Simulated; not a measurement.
Between its transverse and longitudinal optical frequencies a polar crystal has a negative permittivity, reflects like a metal and carries surface phonon polaritons.

The reference row is 3C-SiC. Cubic crystals with one infrared-active mode.

Methods, by column: ω_TO: PBE, linear response at the zone centre; ε∞, ε₀: PBE, linear response, mean over directions (which differ by under 30 %).

Runs started from generated or typed cells of the structure named: NaCl; 3C-SiC. Spin–orbit coupling is left out unless named.

| crystal | ω_TO (cm⁻¹) | ε∞ | ε₀ (static) | measured ω_TO (cm⁻¹) |
|---|---|---|---|---|
| AgCl (rock salt) | 92 | 4.98 | 15.4 | – |
| NaCl (rock salt) | 151 | 2.48 | 6.57 | 172 |
| 3C-SiC, reference | 775 | 7.01 | 10.4 | 796 |
| CaO (rock salt) | 255 | 3.79 | 16.7 | 311 |

The figures follow from the printed values by these rules: Lyddane–Sachs–Teller: ω_LO = ω_TO √(ε₀/ε∞); surface mode against vacuum, where ε = −1: ω_TO √((ε₀ + 1)/(ε∞ + 1)); wavelength = 10⁴/wavenumber; width = (ω_LO − ω_TO)/ω_TO.

### Question
From the table, find ω_LO by LST, surface mode, surface-mode wavelength and band width for NaCl.

### Answer

- ω_LO = 151 × √(6.57/2.48) = 245.8 cm⁻¹
- surface mode: 151 × √((6.57 + 1)/(2.48 + 1)) = 222.7 cm⁻¹
- surface-mode wavelength: 10⁴/222.7 = 44.9 μm
- band width: 100 × (245.8 − 151)/151 = 63 %

### Question
Put the candidates in order of band width, highest first.

### Answer
The same steps for every row:

```tsv
crystal	ω_LO by LST (cm⁻¹)	surface mode (cm⁻¹)	surface-mode wavelength (μm)	band width (%)
AgCl (rock salt)	161.8	152.4	65.6	76
NaCl (rock salt)	245.8	222.7	44.9	63
3C-SiC, reference	944.0	924.6	10.8	22
CaO (rock salt)	535.3	490	20.4	110
```

Ranking by band width, highest first: CaO (110 ± 6.7), AgCl (76 ± 5.7), NaCl (63 ± 5.2), 3C-SiC (22 ± 3.9). The ± follows from allowances picked for this note (ω_TO 3 %, ε∞ 4 %, ε₀ 5 %, 0.5 % on the figure itself), carried to first order and added in quadrature; ≈ joins neighbours closer than their two ± added in quadrature. 3 of the 3 others clearly beat the reference on this figure.

ω_TO, computed minus measured: NaCl −12 %, 3C-SiC −3 %, CaO −18 %. The miss passes 2.5 times the allowance (10 % at least for gaps, and where none is set) for NaCl, CaO; the cause may lie in the method, in the phase or state computed, or in the measured entry. First-placed CaO is among the rows that miss most.

Damping, which sets the quality of the modes, is not computed. Where several phases of a formula are at hand, those over 0.1 eV/atom above the lowest were not drawn (by r²SCAN where it compared them, else by the largest value; a layered or molecular lowest phase counts only with a dispersion term); other phases could lie lower still. The rows are a sample and no shortlist: familiar crystals first, some related and some not, whatever their agreement with measurement; tables with many equal figures were not kept. Limits of the draw: cubic crystals with one polar mode, ε₀ over 1.03 ε∞; for ε, a gap over 0.5 eV at its level, values under 300, no layered crystals; no unfamiliar magnets, and cubic perovskites only if shown or known to be stable. As a rule kept out of such tables: 4f compounds, open-shell compounds run without a Hubbard term, cells found unstable in the tests at hand, cells close to a higher symmetry, and runs set to a pressure or over 12 % in volume from the crystal's fullest run. A dash marks a value that is not given here.

A measured value of the kinds listed is shown where the reference table holds a checked lead value of that kind for the structure, not marked there as doubtful, approximate or recalled, whatever its agreement with ours; values from the Materials Project, the COD, web pages and sources after 2024 are not used, and direct gaps only where our runs find the gap direct. Measured values: NaCl ω_TO (temperature not stated), as given in arXiv:2311.05107. 3C-SiC ω_TO (temperature not stated), as given in Wang et al. 1996, arXiv:mtrl-th/9510002. CaO ω_TO (temperature not stated), as given in Roshan et al. 2021, arXiv:2110.13857. Differences from them hold thermal and zero-point effects unless the basis says static lattice.
